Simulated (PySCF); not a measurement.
# H3SiCH2F: NMR shifts, electronic excitations and K edges in gas and solvents

Aim: compute the NMR shifts, electronic excitations and K edges of H3SiCH2F (`FC[SiH3]`), and see what a dielectric continuum does where one was used.

Computed with PySCF 2.14.0, with density-fitted response routines of our own, on a single molecule, in the gas phase or a continuum. Atoms are numbered from 0 throughout.

**The experiment to reproduce.**

G. Saielli, R. Bini, A. Bagno, Computational 19F NMR. 2. Organic compounds, RSC Adv. 2014, ESI (exp. from Berger-Braun-Kalinowski 1994 and Everett 1995) reports: 19F shift of F0 against CFCl3 (phase not stated) -265 ppm.

How close the calculation comes is told below.

### Step 1. The starting structure

8 atoms, charge 0, multiplicity 1; geometry from: GFN2-xTB. The atoms were then displaced at random by about 0.01 Å, so the start is not that level's minimum.

Bonds of the start (Å): F0–C1 1.39, C1–Si2 1.93, C1–H3 1.10, C1–H4 1.09, Si2–H5 1.46, Si2–H6 1.45, Si2–H7 1.45.

### Step 2. Relaxing the molecule at PBE0-D3(BJ)/def2-SVP

What the job is given:

```
{"job": {"xc": "PBE0", "basis": "def2-SVP", "d3": "d3bj", "grid": 1, "shake": 0.01, "kind": "geom"}, "charge": 0, "multiplicity": 1}
F      1.643130     0.131060    -0.993990
C      0.933550    -0.070880     0.179710
Si    -0.971040     0.052030    -0.123140
H      1.283780    -1.051770     0.529420
H      1.302520     0.673150     0.881800
H     -1.256730     1.399500    -0.612980
H     -1.315650    -0.966240    -1.091910
H     -1.564420    -0.185980     1.178630
```

Started as:

```sh
$ OMP_NUM_THREADS=1 python probes_run.py task.json out
```

One launch serves the whole session: the jobs run in the order shown.

Log:

```text
step   0  E = -429.95197071  max force = 0.032711
step   1  E = -429.95654763  max force = 0.003482
step   2  E = -429.95663189  max force = 0.001460
step   3  E = -429.95664067  max force = 0.000243
optimisation converged
```

Run time: 5.1 s. Hardware: 1 thread of Intel Xeon Platinum 8488C, shared host; peak memory 0.32 GiB.

Relaxation path:

```csv
step,energy from step 0 (eV),largest force component (eV/Å)
0,0.0000,1.6821
1,-0.1245,0.1791
2,-0.1268,0.0751
3,-0.1271,0.0125
```

Close pairs (by a distance rule), those that changed most:

| bond | before (Å) | after (Å) | change (Å) |
| --- | --- | --- | --- |
| Si2–H7 | 1.450 | 1.495 | +0.045 |
| Si2–H6 | 1.447 | 1.492 | +0.045 |
| C1–Si2 | 1.932 | 1.902 | -0.030 |
| Si2–H5 | 1.462 | 1.492 | +0.030 |
| C1–H4 | 1.087 | 1.105 | +0.017 |
| F0–C1 | 1.386 | 1.379 | -0.007 |
| C1–H3 | 1.099 | 1.105 | +0.006 |

The next job starts from the end point, and lists it.

```
                         at the end point                 value
  point group (found at 0.08 Å tolerance)                    Cs
rotational constants (GHz, main isotopes)  27.312, 5.033, 4.604
                        dipole moment (D)                  1.55
```

### Step 3. NMR shieldings: PBE0/pcSseg-1 in chloroform

What the job is given:

```
{"job": {"kind": "nmr", "xc": "PBE0", "basis": "pcSseg-1", "solvent": "chloroform", "pop": true}, "charge": 0, "multiplicity": 1}
F      1.680856     0.219269    -0.974346
C      1.072748    -0.036950     0.236751
Si    -0.817776    -0.033878     0.027433
H      1.424791    -1.011511     0.620615
H      1.383588     0.730467     0.968347
H     -1.265536     1.296653    -0.478058
H     -1.223042    -1.092862    -0.942183
H     -1.447776    -0.302611     1.356795
```

With the program's defaults for keys left out, this is: GIAO PBE0/pcSseg-1 NMR shielding, non-relativistic, IEF-PCM chloroform.

Log:

```text
coarse grid: 6896 points
cycle   1  E = -430.0840870609  dE = -3.621e-02  |g| = 3.986e-01  |ddm| = 2.273e+00
cycle   2  E = -430.0682333640  dE =  1.585e-02  |g| = 5.375e-01  |ddm| = 5.097e-01
cycle   3  E = -430.1086369987  dE = -4.040e-02  |g| = 3.289e-02  |ddm| = 2.935e-01
cycle   4  E = -430.1087979218  dE = -1.609e-04  |g| = 1.302e-02  |ddm| = 2.616e-02
cycle   5  E = -430.1088360037  dE = -3.808e-05  |g| = 3.524e-03  |ddm| = 1.189e-02
cycle   6  E = -430.1088387926  dE = -2.789e-06  |g| = 2.428e-04  |ddm| = 3.069e-03
final grid: 61600 points
cycle   7  E = -430.1325583015  dE = -1.299e-05  |g| = 5.257e-03  |ddm| = 9.606e-03
cycle   8  E = -430.1325543103  dE =  3.991e-06  |g| = 7.151e-03  |ddm| = 7.309e-03
cycle   9  E = -430.1325641408  dE = -9.830e-06  |g| = 5.135e-04  |ddm| = 3.854e-03
cycle  10  E = -430.1325641806  dE = -3.986e-08  |g| = 1.586e-04  |ddm| = 4.343e-04
cycle  11  E = -430.1325641848  dE = -4.176e-09  |g| = 1.906e-05  |ddm| = 1.116e-04
cycle  12  E = -430.1325641849  dE = -5.923e-11  |g| = 3.058e-06  |ddm| = 1.892e-05
converged SCF energy = -430.1325641849

GIAO shielding tensors (ppm)
atom      isotropic    diamagn.    paramagn.     s11        s22        s33       span
  0 F      471.903     472.487      -0.584    423.477    477.208    515.023     91.546
  1 C      110.464     247.665    -137.201     60.683     82.483    188.227    127.544
  2 Si     421.696     878.932    -457.236    391.471    413.901    459.715     68.244
  3 H       26.367      28.553      -2.186     22.365     25.995     30.742      8.377
  4 H       26.373      28.588      -2.215     22.353     26.024     30.741      8.388
  5 H       27.257      28.325      -1.067     24.372     25.563     31.836      7.464
  6 H       27.259      28.312      -1.053     24.368     25.558     31.852      7.485
  7 H       27.472      28.290      -0.818     24.878     25.183     32.354      7.476
```

It took 4.3 s on 1 thread of Intel Xeon Platinum 8488C, shared host; peak memory 0.41 GiB.

The references, computed at this level on geometries of the same kind, shield at (ppm): 1H TMS 31.25, 13C TMS 185.2, 29Si TMS 351.9, 19F CFCl3 179.6. Their shielding less the atom's gives the shift. The references are single molecules in the same continuum, so shifts against H2O, NH3, PH3, H3PO4 or CFCl3 are not on the usual liquid scales and can be off by tens of ppm. Atoms listed in one row are averaged.

| atoms | environment | σ (ppm) | δ (ppm) | measured |
| --- | --- | --- | --- | --- |
| C1 | sp3 CH2 bonded to F and Si | 110.5 | 74.7 | – |
| H3, H4 | hydrogen on an sp3 CH2 bonded to F and Si | 26.37 | 4.88 | – |
| H5, H6, H7 | hydrogen on a silicon bonded to C | 27.33 | 3.92 | – |
| F0 | fluorine on an sp3 carbon | 471.9 | -292.3 | -265.0 |
| Si2 | silicon bonded to C, 3 H | 421.7 | -69.8 | – |

Sources of the measured values: G. Saielli, R. Bini, A. Bagno, Computational 19F NMR. 2. Organic compounds, RSC Adv. 2014, ESI (exp. from Berger-Braun-Kalinowski 1994 and Everett 1995), against CFCl3.

Charges from the same density, by scheme (e):

```csv
atoms,Mulliken,IAO,Hirshfeld,ESP fit
F0,-0.35,-0.33,-0.14,-0.25
C1,-0.15,-0.24,-0.06,-0.01
Si2,0.46,0.59,0.32,0.39
```

Mayer bond orders: F0–C1 0.84, C1–Si2 0.92.

### Step 4. NMR shieldings: PBE0/pcSseg-1 in cyclohexane

The job, as its differences from that of step 3:

```diff
@@ -1,2 +1,2 @@
-{"job": {"kind": "nmr", "xc": "PBE0", "basis": "pcSseg-1", "solvent": "chloroform", "pop": true}, "charge": 0, "multiplicity": 1}
+{"job": {"kind": "nmr", "xc": "PBE0", "basis": "pcSseg-1", "solvent": "cyclohexane", "pop": false}, "charge": 0, "multiplicity": 1}
 F      1.680856     0.219269    -0.974346
```

Method: GIAO PBE0/pcSseg-1 NMR shielding, non-relativistic, IEF-PCM cyclohexane.

Log:

```text
coarse grid: 6896 points
cycle   1  E = -430.0819381995  dE = -3.415e-02  |g| = 4.024e-01  |ddm| = 2.273e+00
cycle   2  E = -430.0643846365  dE =  1.755e-02  |g| = 5.513e-01  |ddm| = 5.394e-01
cycle   3  E = -430.1074208633  dE = -4.304e-02  |g| = 3.339e-02  |ddm| = 3.112e-01
cycle   4  E = -430.1075842410  dE = -1.634e-04  |g| = 1.346e-02  |ddm| = 2.681e-02
cycle   5  E = -430.1076249831  dE = -4.074e-05  |g| = 3.639e-03  |ddm| = 1.229e-02
cycle   6  E = -430.1076279699  dE = -2.987e-06  |g| = 2.577e-04  |ddm| = 3.195e-03
final grid: 61600 points
cycle   7  E = -430.1313469259  dE = -1.296e-05  |g| = 5.281e-03  |ddm| = 9.618e-03
cycle   8  E = -430.1313427441  dE =  4.182e-06  |g| = 7.229e-03  |ddm| = 7.395e-03
cycle   9  E = -430.1313528223  dE = -1.008e-05  |g| = 5.225e-04  |ddm| = 3.930e-03
cycle  10  E = -430.1313528636  dE = -4.129e-08  |g| = 1.640e-04  |ddm| = 4.550e-04
cycle  11  E = -430.1313528681  dE = -4.509e-09  |g| = 1.898e-05  |ddm| = 1.171e-04
cycle  12  E = -430.1313528681  dE = -5.548e-11  |g| = 3.126e-06  |ddm| = 1.876e-05
converged SCF energy = -430.1313528681

GIAO shielding tensors (ppm)
atom      isotropic    diamagn.    paramagn.     s11        s22        s33       span
  0 F      469.417     472.153      -2.736    421.210    474.058    512.983     91.773
  1 C      110.937     247.479    -136.541     61.678     83.282    187.851    126.173
  2 Si     421.957     878.944    -456.987    391.543    414.471    459.857     68.314
  3 H       26.475      28.635      -2.160     22.476     26.112     30.837      8.361
  4 H       26.480      28.669      -2.189     22.464     26.140     30.836      8.372
  5 H       27.233      28.290      -1.057     24.342     25.533     31.825      7.483
  6 H       27.236      28.279      -1.043     24.338     25.529     31.841      7.503
  7 H       27.490      28.313      -0.823     24.900     25.211     32.361      7.461
```

It took 3 s on 1 thread of Intel Xeon Platinum 8488C, shared host; peak memory 0.41 GiB.

This run: δ C1 73.9, F0 -290.9, Si2 -70.0, H3 4.78, H5 3.94 ppm (means over like atoms).

### Step 5. Shielding tensors: PBE0/pcSseg-1 in dimethylsulfoxide

The job, as its differences from that of step 4:

```diff
@@ -1,2 +1,2 @@
-{"job": {"kind": "nmr", "xc": "PBE0", "basis": "pcSseg-1", "solvent": "cyclohexane", "pop": false}, "charge": 0, "multiplicity": 1}
+{"job": {"kind": "nmr", "xc": "PBE0", "basis": "pcSseg-1", "solvent": "dimethylsulfoxide", "pop": false}, "charge": 0, "multiplicity": 1}
 F      1.680856     0.219269    -0.974346
```

Level: GIAO PBE0/pcSseg-1 NMR shielding, non-relativistic, IEF-PCM dimethylsulfoxide.

Log:

```text
coarse grid: 6896 points
cycle   1  E = -430.0858198703  dE = -3.787e-02  |g| = 3.958e-01  |ddm| = 2.272e+00
cycle   2  E = -430.0711636231  dE =  1.466e-02  |g| = 5.271e-01  |ddm| = 4.893e-01
cycle   3  E = -430.1096961043  dE = -3.853e-02  |g| = 3.264e-02  |ddm| = 2.814e-01
cycle   4  E = -430.1098567973  dE = -1.607e-04  |g| = 1.263e-02  |ddm| = 2.579e-02
cycle   5  E = -430.1098925398  dE = -3.574e-05  |g| = 3.458e-03  |ddm| = 1.164e-02
cycle   6  E = -430.1098952273  dE = -2.687e-06  |g| = 2.278e-04  |ddm| = 3.032e-03
final grid: 61600 points
cycle   7  E = -430.1336151865  dE = -1.300e-05  |g| = 5.241e-03  |ddm| = 9.596e-03
cycle   8  E = -430.1336113450  dE =  3.841e-06  |g| = 7.093e-03  |ddm| = 7.242e-03
cycle   9  E = -430.1336209861  dE = -9.641e-06  |g| = 5.071e-04  |ddm| = 3.795e-03
cycle  10  E = -430.1336210250  dE = -3.891e-08  |g| = 1.545e-04  |ddm| = 4.189e-04
cycle  11  E = -430.1336210289  dE = -3.953e-09  |g| = 1.930e-05  |ddm| = 1.087e-04
cycle  12  E = -430.1336210290  dE = -5.411e-11  |g| = 3.028e-06  |ddm| = 1.947e-05
converged SCF energy = -430.1336210290

GIAO shielding tensors (ppm)
atom      isotropic    diamagn.    paramagn.     s11        s22        s33       span
  0 F      473.953     472.774       1.179    425.349    479.891    516.619     91.270
  1 C      110.022     247.825    -137.803     59.804     81.731    188.531    128.727
  2 Si     421.451     878.920    -457.470    391.383    413.358    459.611     68.227
  3 H       26.270      28.478      -2.208     22.267     25.889     30.655      8.389
  4 H       26.276      28.513      -2.237     22.255     25.919     30.656      8.401
  5 H       27.285      28.363      -1.078     24.408     25.597     31.850      7.443
  6 H       27.286      28.350      -1.064     24.402     25.591     31.866      7.464
  7 H       27.450      28.261      -0.812     24.852     25.151     32.345      7.493
```

Wall time 3 s (1 thread of Intel Xeon Platinum 8488C, shared host); peak memory 0.41 GiB.

This run: δ C1 75.5, F0 -293.4, Si2 -69.7, H3 4.97, H5 3.90 ppm (means over like atoms).

### Step 6. Shielding tensors: WP04/pcSseg-1 in chloroform

The job, as its differences from that of step 5:

```diff
@@ -1,2 +1,2 @@
-{"job": {"kind": "nmr", "xc": "PBE0", "basis": "pcSseg-1", "solvent": "dimethylsulfoxide", "pop": false}, "charge": 0, "multiplicity": 1}
+{"job": {"kind": "nmr", "xc": "WP04", "basis": "pcSseg-1", "solvent": "chloroform", "pop": false}, "charge": 0, "multiplicity": 1}
 F      1.680856     0.219269    -0.974346
```

Method: GIAO WP04/pcSseg-1 NMR shielding, non-relativistic, IEF-PCM chloroform.

Log:

```text
coarse grid: 6896 points
cycle   1  E = -436.4054151628  dE = -5.131e-02  |g| = 6.944e-01  |ddm| = 2.342e+00
cycle   2  E = -436.3222132489  dE =  8.320e-02  |g| = 1.030e+00  |ddm| = 9.598e-01
cycle   3  E = -436.4734923483  dE = -1.513e-01  |g| = 8.068e-02  |ddm| = 6.311e-01
cycle   4  E = -436.4744796062  dE = -9.873e-04  |g| = 3.512e-02  |ddm| = 6.645e-02
cycle   5  E = -436.4747805113  dE = -3.009e-04  |g| = 5.470e-03  |ddm| = 2.921e-02
cycle   6  E = -436.4747863455  dE = -5.834e-06  |g| = 6.856e-04  |ddm| = 4.363e-03
final grid: 61600 points
cycle   7  E = -436.5053544850  dE = -1.336e-05  |g| = 6.886e-03  |ddm| = 1.136e-02
cycle   8  E = -436.5053423799  dE =  1.211e-05  |g| = 1.103e-02  |ddm| = 9.116e-03
cycle   9  E = -436.5053631215  dE = -2.074e-05  |g| = 4.733e-04  |ddm| = 5.336e-03
cycle  10  E = -436.5053631601  dE = -3.867e-08  |g| = 1.708e-04  |ddm| = 4.640e-04
cycle  11  E = -436.5053631659  dE = -5.702e-09  |g| = 2.508e-05  |ddm| = 1.359e-04
cycle  12  E = -436.5053631660  dE = -1.148e-10  |g| = 5.358e-06  |ddm| = 2.583e-05
converged SCF energy = -436.5053631660

GIAO shielding tensors (ppm)
atom      isotropic    diamagn.    paramagn.     s11        s22        s33       span
  0 F      458.369     475.799     -17.431    422.677    457.677    494.751     72.074
  1 C       95.074     248.887    -153.813     44.359     68.585    172.276    127.916
  2 Si     401.655     880.672    -479.017    374.371    397.679    432.916     58.545
  3 H       26.892      29.078      -2.186     23.230     26.443     31.004      7.774
  4 H       26.898      29.123      -2.226     23.219     26.470     31.004      7.784
  5 H       28.131      29.365      -1.234     25.432     26.517     32.446      7.014
  6 H       28.132      29.344      -1.212     25.427     26.510     32.459      7.032
  7 H       28.351      29.293      -0.942     25.929     26.164     32.960      7.032
```

It took 3 s on 1 thread of Intel Xeon Platinum 8488C, shared host; peak memory 0.41 GiB.

In short: δ C1 78.0, F0 -278.4, Si2 -63.0, H3 4.65, H5 3.34 ppm (means over like atoms).

### Step 7. NMR shieldings: wB97X-D/pcSseg-1 in chloroform

The job, as its differences from that of step 6:

```diff
@@ -1,2 +1,2 @@
-{"job": {"kind": "nmr", "xc": "WP04", "basis": "pcSseg-1", "solvent": "chloroform", "pop": false}, "charge": 0, "multiplicity": 1}
+{"job": {"kind": "nmr", "xc": "wB97X-D", "basis": "pcSseg-1", "solvent": "chloroform", "pop": false}, "charge": 0, "multiplicity": 1}
 F      1.680856     0.219269    -0.974346
```

Method: GIAO wB97X-D/pcSseg-1 NMR shielding, non-relativistic, IEF-PCM chloroform.

Log:

```text
coarse grid: 6896 points
cycle   1  E = -430.2972887023  dE = -4.746e-02  |g| = 4.597e-01  |ddm| = 2.242e+00
cycle   2  E = -430.2980712094  dE = -7.825e-04  |g| = 5.128e-01  |ddm| = 4.854e-01
cycle   3  E = -430.3341706723  dE = -3.610e-02  |g| = 2.557e-02  |ddm| = 2.309e-01
cycle   4  E = -430.3343470819  dE = -1.764e-04  |g| = 7.617e-03  |ddm| = 3.923e-02
cycle   5  E = -430.3343636417  dE = -1.656e-05  |g| = 1.773e-03  |ddm| = 1.703e-02
cycle   6  E = -430.3343646316  dE = -9.899e-07  |g| = 4.803e-04  |ddm| = 4.213e-03
final grid: 61600 points
cycle   7  E = -430.3616213283  dE = -6.002e-05  |g| = 5.407e-03  |ddm| = 2.017e-02
cycle   8  E = -430.3616216208  dE = -2.926e-07  |g| = 5.568e-03  |ddm| = 5.194e-03
cycle   9  E = -430.3616256205  dE = -4.000e-06  |g| = 3.994e-04  |ddm| = 2.425e-03
cycle  10  E = -430.3616256602  dE = -3.965e-08  |g| = 1.179e-04  |ddm| = 6.032e-04
cycle  11  E = -430.3616256640  dE = -3.780e-09  |g| = 2.001e-05  |ddm| = 2.331e-04
cycle  12  E = -430.3616256642  dE = -2.314e-10  |g| = 1.027e-05  |ddm| = 6.274e-05
converged SCF energy = -430.3616256642

GIAO shielding tensors (ppm)
atom      isotropic    diamagn.    paramagn.     s11        s22        s33       span
  0 F      475.455     472.895       2.560    427.381    479.148    519.836     92.455
  1 C      110.727     248.156    -137.429     61.437     82.549    188.196    126.759
  2 Si     420.580     878.640    -458.060    391.064    412.581    458.094     67.029
  3 H       26.540      28.757      -2.218     22.599     26.112     30.907      8.308
  4 H       26.546      28.796      -2.250     22.589     26.141     30.908      8.318
  5 H       27.389      28.429      -1.040     24.506     25.699     31.961      7.454
  6 H       27.390      28.416      -1.025     24.502     25.693     31.976      7.474
  7 H       27.618      28.398      -0.780     25.022     25.320     32.510      7.488
```

Run time: 3.5 s. Hardware: 1 thread of Intel Xeon Platinum 8488C, shared host; peak memory 0.42 GiB.

This run: δ C1 74.5, F0 -286.0, Si2 -67.8, H3 4.82, H5 3.90 ppm (means over like atoms).

### Step 8. TDDFT and polarisability: B3LYP/def2-SVPD

The job, as its differences from that of step 7:

```diff
@@ -1,2 +1,2 @@
-{"job": {"kind": "nmr", "xc": "wB97X-D", "basis": "pcSseg-1", "solvent": "chloroform", "pop": false}, "charge": 0, "multiplicity": 1}
+{"job": {"kind": "uv", "xc": "B3LYP", "basis": "def2-SVPD", "dynamic": true, "nstates": 6, "ntriplets": 0}, "charge": 0, "multiplicity": 1}
 F      1.680856     0.219269    -0.974346
```

Method: TDDFT B3LYP/def2-SVPD, vertical, gas phase, core orbitals frozen in the response.

Log:

```text
coarse grid: 6896 points
cycle   1  E = -430.1826320885  dE = -4.795e-02  |g| = 3.827e-01  |ddm| = 2.866e+00
cycle   2  E = -430.1497350242  dE =  3.290e-02  |g| = 6.043e-01  |ddm| = 7.102e-01
cycle   3  E = -430.2085645871  dE = -5.883e-02  |g| = 4.189e-02  |ddm| = 3.928e-01
cycle   4  E = -430.2088485434  dE = -2.840e-04  |g| = 1.379e-02  |ddm| = 5.118e-02
cycle   5  E = -430.2088923070  dE = -4.376e-05  |g| = 4.850e-03  |ddm| = 1.819e-02
cycle   6  E = -430.2088980979  dE = -5.791e-06  |g| = 3.800e-04  |ddm| = 5.815e-03
final grid: 61600 points
cycle   7  E = -430.2648612713  dE = -8.557e-06  |g| = 4.785e-03  |ddm| = 2.597e-02
cycle   8  E = -430.2648554373  dE =  5.834e-06  |g| = 7.541e-03  |ddm| = 8.686e-03
cycle   9  E = -430.2648656779  dE = -1.024e-05  |g| = 4.122e-04  |ddm| = 4.911e-03
cycle  10  E = -430.2648657168  dE = -3.887e-08  |g| = 1.096e-04  |ddm| = 5.387e-04
cycle  11  E = -430.2648657193  dE = -2.555e-09  |g| = 2.108e-05  |ddm| = 1.215e-04
cycle  12  E = -430.2648657195  dE = -1.321e-10  |g| = 4.432e-06  |ddm| = 3.634e-05
converged SCF energy = -430.2648657195

Static polarisability (au): isotropic 43.775, principal 41.043 42.482 47.801

Singlet excitations
state   eV       nm        f      main configurations
  1   7.6390    162.3   0.04239   H->L 0.92
  2   7.9168    156.6   0.00061   H->L+1 0.72, H->L+2 0.18
  3   8.3798    148.0   0.00136   H-1->L 0.85, H->L+3 0.11
  4   8.4794    146.2   0.17635   H->L+2 0.72, H->L+1 0.21
  5   8.5418    145.1   0.00015   H->L+3 0.84, H-1->L 0.09
  6   8.7905    141.0   0.04358   H-2->L 0.89
```

Run time: 4.7 s. Hardware: 1 thread of Intel Xeon Platinum 8488C, shared host; peak memory 0.47 GiB.

Frontier orbitals and where they lie:

```csv
orbital,eV,atoms
HOMO−3,-10.06,"F0 40 %, Si2 16 %, C1 14 %"
HOMO−2,-9.73,"Si2 42 %, H7 32 %, H5 11 %"
HOMO−1,-9.38,"Si2 27 %, H6 17 %, H5 16 %"
HOMO,-8.56,"C1 31 %, F0 30 %, Si2 21 %"
LUMO,0.07,"Si2 34 %, C1 21 %, H7 9 %"
LUMO+1,0.51,"Si2 39 %, H5 13 %, H6 13 %"
LUMO+2,0.67,"Si2 45 %, H7 21 %, F0 9 %"
```

With each of the 6 states as a Gaussian band of 0.4 eV half-width at 1/e, the curve within the window shown has maxima at 145 nm (ε 8,300) L/(mol cm). Beyond the last state computed it falls off for lack of states. The curve at chosen wavelengths:

| nm | ε (L/mol/cm) |
| --- | --- |
| 136 | 1701 |
| 138 | 3181 |
| 139 | 4090 |
| 141 | 6013 |
| 142 | 6884 |
| 144 | 8061 |
| 145 | 8252 |
| 147 | 7768 |
| 148 | 7163 |
| 150 | 5566 |
| 152 | 3964 |
| 153 | 3306 |
| 155 | 2400 |
| 156 | 2143 |
| 158 | 1914 |
| 159 | 1882 |
| 161 | 1852 |
| 163 | 1753 |
| 164 | 1659 |
| 166 | 1394 |
| 167 | 1236 |
| 169 | 911 |
| 170 | 758 |
| 172 | 494 |
| 173 | 387 |
| 175 | 226 |

Further results of this job:

```csv
property,computed
dipole moment (D),1.63
polarisability (Å³),6.49
HOMO–LUMO gap (eV),8.64
−ε(HOMO) (eV),8.56
C6 with itself (au),731
```

### Step 9. TDDFT and polarisability: B3LYP/def2-SVPD in chloroform

The job, as its differences from that of step 8:

```diff
@@ -1,2 +1,2 @@
-{"job": {"kind": "uv", "xc": "B3LYP", "basis": "def2-SVPD", "dynamic": true, "nstates": 6, "ntriplets": 0}, "charge": 0, "multiplicity": 1}
+{"job": {"kind": "uv", "xc": "B3LYP", "basis": "def2-SVPD", "solvent": "chloroform", "nstates": 6, "ntriplets": 0}, "charge": 0, "multiplicity": 1}
 F      1.680856     0.219269    -0.974346
```

Method: TDDFT B3LYP/def2-SVPD, vertical, IEF-PCM chloroform (non-equilibrium linear response), core orbitals frozen in the response.

Log:

```text
coarse grid: 6896 points
cycle   1  E = -430.1873039740  dE = -5.239e-02  |g| = 3.741e-01  |ddm| = 2.867e+00
cycle   2  E = -430.1600681572  dE =  2.724e-02  |g| = 5.702e-01  |ddm| = 6.935e-01
cycle   3  E = -430.2112316782  dE = -5.116e-02  |g| = 4.022e-02  |ddm| = 3.656e-01
cycle   4  E = -430.2114972720  dE = -2.656e-04  |g| = 1.280e-02  |ddm| = 4.889e-02
cycle   5  E = -430.2115353928  dE = -3.812e-05  |g| = 4.351e-03  |ddm| = 1.693e-02
cycle   6  E = -430.2115399533  dE = -4.561e-06  |g| = 3.360e-04  |ddm| = 5.346e-03
final grid: 61600 points
cycle   7  E = -430.2675035405  dE = -8.663e-06  |g| = 4.754e-03  |ddm| = 2.565e-02
cycle   8  E = -430.2674980925  dE =  5.448e-06  |g| = 7.399e-03  |ddm| = 8.616e-03
cycle   9  E = -430.2675078654  dE = -9.773e-06  |g| = 3.846e-04  |ddm| = 4.816e-03
cycle  10  E = -430.2675078985  dE = -3.309e-08  |g| = 1.007e-04  |ddm| = 4.892e-04
cycle  11  E = -430.2675079007  dE = -2.137e-09  |g| = 1.884e-05  |ddm| = 1.122e-04
cycle  12  E = -430.2675079008  dE = -9.857e-11  |g| = 3.920e-06  |ddm| = 3.399e-05
converged SCF energy = -430.2675079008

Static polarisability (au): isotropic 52.745, principal 50.113 51.590 56.532

Singlet excitations
state   eV       nm        f      main configurations
  1   7.6185    162.7   0.04883   H->L 0.88, H->L+1 0.08
  2   7.9693    155.6   0.00354   H->L+1 0.73, H->L+2 0.13, H->L 0.11
  3   8.3609    148.3   0.00206   H-1->L 0.92
  4   8.4504    146.7   0.25086   H->L+2 0.79, H->L+1 0.16
  5   8.5899    144.3   0.00004   H->L+3 0.88
  6   8.7825    141.2   0.09026   H-2->L 0.84
```

Wall time 4.3 s (1 thread of Intel Xeon Platinum 8488C, shared host); peak memory 0.48 GiB.

Key values: HOMO -8.46 eV, LUMO 0.23 eV; lowest singlet 7.62 eV.

[end of part 1 of 2]
